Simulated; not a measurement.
**BH3S (triplet): correlated methods under varied settings at distance B1–H4 along a hydrogen transfer = 1.423 Å**

Aim: run BH3S (triplet) at one geometry under a spread of methods and options, and see what each costs and gives.

Computed with an electronic-structure code, Gaussian basis. Level: the settings change from run to run.

12 further runs of the same task are left out: 7 for a known fault of the program, 5 that didn't finish.

## Step 1: The geometry

The geometry derives from fragments relaxed apart (PBE0/def2-TZVP) and kept rigid, so it is no stationary point. A hydrogen atom is moved between rigid fragments.

5 atoms, charge 0, spin multiplicity 3.

Atoms are counted from 1 here; the program's logs count them from 0.

Bond lengths: B1–H2 1.193 Å, B1–H3 1.193 Å, B1–H4 1.423 Å, H4–S5 1.553 Å. Angles: H2–B1–H3 120.0°, H2–B1–H4 120.0°, H3–B1–H4 120.0°, B1–H4–S5 180.0°.

Coordinates:

```xyz
5

B    -2.0840    0.0000    0.0000
H    -2.6808    1.0336    0.0000
H    -2.6808   -1.0336    0.0000
H    -0.6610    0.0000    0.0000
S     0.8920    0.0000    0.0000
```

## Step 2: HF/6-31G

in.yaml

```yaml
crystal:
  periodic: [false, false, false]
  atoms:
    - {symbol: B, position_ang: [-2.084034, 0.000000, 0.000000]}
    - {symbol: H, position_ang: [-2.680768, 1.033571, 0.000000]}
    - {symbol: H, position_ang: [-2.680768, -1.033571, 0.000000]}
    - {symbol: H, position_ang: [-0.661034, 0.000000, 0.000000]}
    - {symbol: S, position_ang: [0.891966, 0.000000, 0.000000]}
basis:
  gaussian: {orbitals: 6-31G}
magnetization: {spin_polarized: false, initial_magnetization: 2}
hamiltonian: {xc: hf}
accuracy: high
output: {forces: true, orbitals: {seedname: orbitals}}
```

On the command line:

```console
$ dft run in.yaml --threads 1 --pin off --events-out ev --progress --plain --max-ram 2393MiB
```

What it wrote:

```text
Functional definition: HF
  name "HF"
  cite "Fock, Z. Phys. 61, 126 (1930) doi:10.1007/BF01340294"
  parent pbe
  exchange = exact_x
  correlation = 0
623 factors; integrals over basis functions are off by at most 4.6e-9 eV
mean field evaluation 1: about -11530.7074 eV, gradient 1.1e1 eV
mean field evaluation 2: about -11530.7059 eV, gradient 1.1e1 eV
mean field evaluation 4: about -11531.6833 eV, gradient 1.4e0 eV
mean field evaluation 8: about -11531.7203 eV, gradient 1.1e-1 eV
mean field evaluation 16: about -11472.7288 eV, gradient 4.3e1 eV
mean field evaluation 32: about -11531.6825 eV, gradient 4.2e-2 eV
mean field evaluation 64: about -11531.7012 eV, gradient 4.8e-1 eV
mean field -11531.72067961 eV, -423.7829184948 hartree, gradient 1.3e-8 eV, S^2 2.000000; 4 other end points of the search recorded, 0 dependent functions left out
the calculation of the forces begins
reference -11531.72067961 eV, -423.7829184948 hartree; 13, 11 occupied and 15, 17 virtual orbitals, 623 factors
Total energy: -11531.72067961 eV, -423.7829184948 hartree
Atom 0 at    -2.084034     0.000000     0.000000 Å, force     0.559179    -0.000000    -0.000000 eV/Å
Atom 1 at    -2.680768     1.033571     0.000000 Å, force     0.370922    -0.087768    -0.000000 eV/Å
Atom 2 at    -2.680768    -1.033571     0.000000 Å, force     0.370922     0.087768     0.000000 eV/Å
Atom 3 at    -0.661034     0.000000     0.000000 Å, force    -4.164195    -0.000000     0.000000 eV/Å
Atom 4 at     0.891966     0.000000     0.000000 Å, force     2.863171     0.000000     0.000000 eV/Å
Dipole moment:    -0.420994     0.000000     0.000000 e Å
```

It took 0.72 s on 1 thread of Intel Xeon Platinum 8488C, shared host.

## Step 3: MRCISD+Q(relaxed)(2,5)/STO-3G

Changes to in.yaml since step 2:

```diff
@@ -9,6 +9,6 @@
 basis:
-  gaussian: {orbitals: 6-31G}
+  gaussian: {orbitals: STO-3G, fitting: {mean_field: def2-universal-jkfit}}
 magnetization: {spin_polarized: false, initial_magnetization: 2}
-hamiltonian: {xc: hf}
+correlation: {method: fic_mrcisd_q_relaxed, electrons: all, active_space: {window: {electrons: 2, orbitals: 5}}}
 accuracy: high
-output: {forces: true, orbitals: {seedname: orbitals}}
+scf: {lower_state_search: full}
```

Same command.

What it wrote:

```text
Functional definition: HF
  name "HF"
  cite "Fock, Z. Phys. 61, 126 (1930) doi:10.1007/BF01340294"
  parent pbe
  exchange = exact_x
  correlation = 0
257 factors; integrals over basis functions are off by at most 8.7e-3 eV
mean field evaluation 1: about -11403.4971 eV, gradient 1.2e1 eV
mean field evaluation 2: about -11404.8671 eV, gradient 4.4e0 eV
mean field evaluation 4: about -11405.0466 eV, gradient 5.3e-1 eV
mean field evaluation 8: about -11389.6187 eV, gradient 2.2e1 eV
mean field evaluation 16: about -11405.0331 eV, gradient 3.2e-6 eV
mean field evaluation 32: about -11405.0351 eV, gradient 1.9e-2 eV
mean field evaluation 64: about -11404.4375 eV, gradient 3.5e0 eV
mean field evaluation 96: about -11405.0559 eV, gradient 1.6e-6 eV
mean field evaluation 128: about -11404.0170 eV, gradient 1.8e-4 eV
mean field evaluation 160: about -11356.2723 eV, gradient 3.6e1 eV
mean field -11405.05590068 eV, -419.1280737256 hartree, gradient 7.0e-8 eV, S^2 2.000000; 23 other end points of the search recorded, 0 dependent functions left out
reference -11405.05590068 eV, -419.1280737256 hartree; 13, 11 occupied and 4, 6 virtual orbitals, 257 factors
state -11405.05595097 eV, -419.1280755736 hartree
contracted CI cycle   1: correlation 0.00000000 eV, 0.0000000000 hartree, residual 9.01e0 eV
contracted CI cycle   2: correlation -1.73375624 eV, -0.0637143665 hartree, residual 2.17e0 eV
contracted CI cycle   3: correlation -1.80935591 eV, -0.0664926034 hartree, residual 5.23e-1 eV
contracted CI cycle   4: correlation -1.81564099 eV, -0.0667235756 hartree, residual 1.57e-1 eV
contracted CI cycle   5: correlation -1.81635741 eV, -0.0667499036 hartree, residual 7.20e-2 eV
contracted CI cycle   6: correlation -1.81648407 eV, -0.0667545582 hartree, residual 3.58e-2 eV
contracted CI cycle   7: correlation -1.81651608 eV, -0.0667557345 hartree, residual 1.51e-2 eV
contracted CI cycle   8: correlation -1.81652217 eV, -0.0667559584 hartree, residual 7.63e-3 eV
contracted CI cycle   9: correlation -1.81652315 eV, -0.0667559943 hartree, residual 2.62e-3 eV
contracted CI cycle  10: correlation -1.81652327 eV, -0.0667559987 hartree, residual 8.15e-4 eV
contracted CI cycle  11: correlation -1.81652328 eV, -0.0667559992 hartree, residual 3.21e-4 eV
contracted CI cycle  12: correlation -1.81652328 eV, -0.0667559992 hartree, residual 9.89e-5 eV
contracted CI cycle  13: correlation -1.81652328 eV, -0.0667559992 hartree, residual 5.26e-5 eV
contracted CI cycle  14: correlation -1.81652328 eV, -0.0667559992 hartree, residual 2.82e-5 eV
contracted CI cycle  15: correlation -1.81652328 eV, -0.0667559992 hartree, residual 9.82e-6 eV
state -11405.05595097 eV, -419.1280755736 hartree; corrected -11406.96088665 eV, -419.1980806687 hartree
WARN: 3 active orbitals are nearly empty or full. The corrections depend on them more than the energy does, and are more stable in an active space without them
Total energy: -11406.96088665 eV, -419.1980806687 hartree
```

It took 1.8 s on 1 thread of Intel Xeon Platinum 8488C, shared host.

From the report: 8 determinants; active occupations 1.00, 1.00, 0.00, 0.00, 0.00. The report marks this result as in doubt.

## Step 4: CCSD on UHF/def2-SVP

in.yaml

```yaml
crystal:
  periodic: [false, false, false]
  atoms:
    - {symbol: B, position_ang: [-2.084034, 0.000000, 0.000000]}
    - {symbol: H, position_ang: [-2.680768, 1.033571, 0.000000]}
    - {symbol: H, position_ang: [-2.680768, -1.033571, 0.000000]}
    - {symbol: H, position_ang: [-0.661034, 0.000000, 0.000000]}
    - {symbol: S, position_ang: [0.891966, 0.000000, 0.000000]}
basis:
  gaussian: {orbitals: def2-SVP}
magnetization: {spin_polarized: true, initial_magnetization: 2}
correlation: {method: ccsd, electrons: valence}
output: {forces: true}
```

The command is unchanged.

What it wrote:

```text
Functional definition: HF
  name "HF"
  cite "Fock, Z. Phys. 61, 126 (1930) doi:10.1007/BF01340294"
  parent pbe
  exchange = exact_x
  correlation = 0
460 factors; integrals over basis functions are off by at most 1.7e-3 eV
mean field evaluation 1: about -11528.0112 eV, gradient 9.2e0 eV
mean field evaluation 2: about -11528.0348 eV, gradient 9.2e0 eV
mean field evaluation 4: about -11529.0478 eV, gradient 1.2e0 eV
mean field evaluation 8: about -11529.0737 eV, gradient 9.9e-4 eV
mean field evaluation 16: about -11529.0161 eV, gradient 1.2e0 eV
mean field evaluation 32: about -11529.0737 eV, gradient 6.4e-6 eV
mean field evaluation 64: about -11529.0731 eV, gradient 2.3e-1 eV
mean field evaluation 96: about -11520.3975 eV, gradient 2.1e1 eV
mean field evaluation 128: about -11526.8093 eV, gradient 2.9e-1 eV
mean field evaluation 160: about -11524.2961 eV, gradient 8.0e0 eV
mean field evaluation 192: about -11525.6972 eV, gradient 3.2e0 eV
mean field evaluation 224: about -11527.2413 eV, gradient 1.2e-3 eV
mean field evaluation 256: about -11526.8019 eV, gradient 5.6e-3 eV
mean field evaluation 288: about -11525.0188 eV, gradient 2.3e-4 eV
mean field evaluation 320: about -11526.7876 eV, gradient 1.1e0 eV
mean field evaluation 352: about -11527.2359 eV, gradient 4.6e-1 eV
mean field evaluation 384: about -11524.9557 eV, gradient 3.1e-1 eV
mean field -11529.07368059 eV, -423.6856430747 hartree, gradient 1.5e-6 eV, S^2 2.030816; 10 other end points of the search recorded, 0 dependent functions left out
determinant -11529.07368059 eV, -423.6856430747 hartree, with singles and doubles -11535.31067998 eV, -423.9148485750 hartree
determinant -11529.04334190 eV, -423.6845281484 hartree, with singles and doubles -11535.27601817 eV, -423.9135747770 hartree
determinant -11527.24128247 eV, -423.6183036860 hartree, with singles and doubles -11533.53494150 eV, -423.8495913894 hartree
determinant -11526.81359456 eV, -423.6025864452 hartree, with singles and doubles -11533.33437227 eV, -423.8422206061 hartree
determinant -11526.80186818 eV, -423.6021555086 hartree, with singles and doubles -11533.32387472 eV, -423.8418348282 hartree
determinant -11529.07368059 eV, -423.6856430747 hartree, with singles and doubles -11535.31077067 eV, -423.9148519077 hartree
determinant -11529.04334190 eV, -423.6845281484 hartree, with singles and doubles -11535.27605474 eV, -423.9135761207 hartree
6 core orbitals not correlated: weight in the atoms' cores, before any rotation towards them, 1.000 or more for the frozen orbitals, at most 0.000 for the correlated occupied ones
reference -11529.07368059 eV, -423.6856430747 hartree; 7, 5 occupied and 34, 36 virtual orbitals, 460 factors
second order -5.12861815 eV of doubles, -0.00000000 eV of singles
cycle   1  -6.23708763 eV  change    2.5e-6 eV  update   5.0e-6
cycle   2  -6.23708591 eV  change    1.7e-6 eV  update   3.4e-6
cycle   3  -6.23708516 eV  change    7.6e-7 eV  update   1.8e-6
cycle   4  -6.23708557 eV  change   -4.2e-7 eV  update   4.2e-7
cycle   5  -6.23708580 eV  change   -2.3e-7 eV  update   1.9e-7
cycle   6  -6.23708581 eV  change   -7.3e-9 eV  update   9.5e-8
cycle   7  -6.23708574 eV  change    6.6e-8 eV  update   4.8e-8
cycle   8  -6.23708577 eV  change   -2.7e-8 eV  update   2.4e-8
cycle   9  -6.23708577 eV  change   3.5e-10 eV  update   1.5e-8
the calculation of the forces begins
the multipliers restart with 30 DIIS vectors
Total energy: -11535.31076636 eV, -423.9148517491 hartree
Atom 0 at    -2.084034     0.000000     0.000000 Å, force     0.622377     0.000000    -0.000000 eV/Å
Atom 1 at    -2.680768     1.033571     0.000000 Å, force     0.087093     0.333822     0.000000 eV/Å
Atom 2 at    -2.680768    -1.033571     0.000000 Å, force     0.087093    -0.333822     0.000000 eV/Å
Atom 3 at    -0.661034     0.000000     0.000000 Å, force    -2.349007    -0.000000    -0.000000 eV/Å
Atom 4 at     0.891966     0.000000     0.000000 Å, force     1.552444     0.000000     0.000000 eV/Å
Dipole moment:    -0.290532     0.000000     0.000000 e Å
```

Wall time 26 s (1 thread of Intel Xeon Platinum 8488C, shared host).

From the report: ⟨S²⟩ of the determinant 2.031 (pure triplet: 2.00); correlation -6.2371 eV; T1 0.014; largest double amplitude 0.05.

## Step 5: The runs in one table

 † marks a result that the program doubts.

| level | correlated | functions | energy (eV) | time |
| --- | --- | --- | --- | --- |
| HF/6-31G |  | 28 | -11531.7207 | 0.72 s |
| MRCISD+Q(relaxed)(2,5)/STO-3G † | all | 17 | -11406.9609 | 1.8 s |
| CCSD on UHF/def2-SVP | valence | 47 | -11535.3108 | 26 s |

## Step 6: What came out

```
quantity                       value
    runs                           3
quickest            HF/6-31G, 0.72 s
 slowest  CCSD on UHF/def2-SVP, 26 s
```

What this shows: Total energies in different bases, with other cores or another treatment of relativity can't be set against each other. CCSD on UHF/def2-SVP took 35 times as long as HF/6-31G; the jobs differ in more than the method.
